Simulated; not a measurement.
In plane-wave PAW PBE, HfS2 in the CdI2 type structure (P-3m1) relaxes to a = 3.652 Å, c = 6.857 Å. Hf has 6 nearest neighbours from 2.56 Å (octahedral); S has 3 nearest neighbours from 2.56 Å (trigonal pyramidal). Against the elements it lies at -1.58 eV/atom, with no fitted shifts.

The Kohn–Sham gap is 1.25 eV (indirect). The valence maximum lies at Γ and the conduction minimum at L (3 equivalent valleys).

Measured, for comparison: gap (eV) 1.80 [fundamental, indirect; temperature not stated; as given in Miłosz Rybak, Tomasz Woźniak, Magdalena Birowska et al., Nanomaterials (2022), arXiv:2210.12074] against 1.25 (no spin–orbit coupling); a (Å) 3.635 [temperature not stated; as given in Torbjörn Björkman, The Journal of Chemical Physics (2014), arXiv:1406.2436] against 3.652; c (Å) 5.830 [temperature not stated; as given in Torbjörn Björkman, The Journal of Chemical Physics (2014), arXiv:1406.2436] against 6.857 (so far off that another phase or state, or a fault of the measured value, is possible). The calculation is for a static lattice.

The PBE relaxation kept the symmetry of its start. The run is not spin-polarised. The volume lies over 15 % above that of the usual cell of this phase: another minimum, or an error of the functional. A crystal of weakly bound layers computed without a dispersion correction: the cell and the soft elastic constants depend strongly on that. The references are the lowest solids computed at this level, not always the standard phases. Spin–orbit coupling is left out wherever it is not named.

Potentials: the later of the program's two PAW sets.
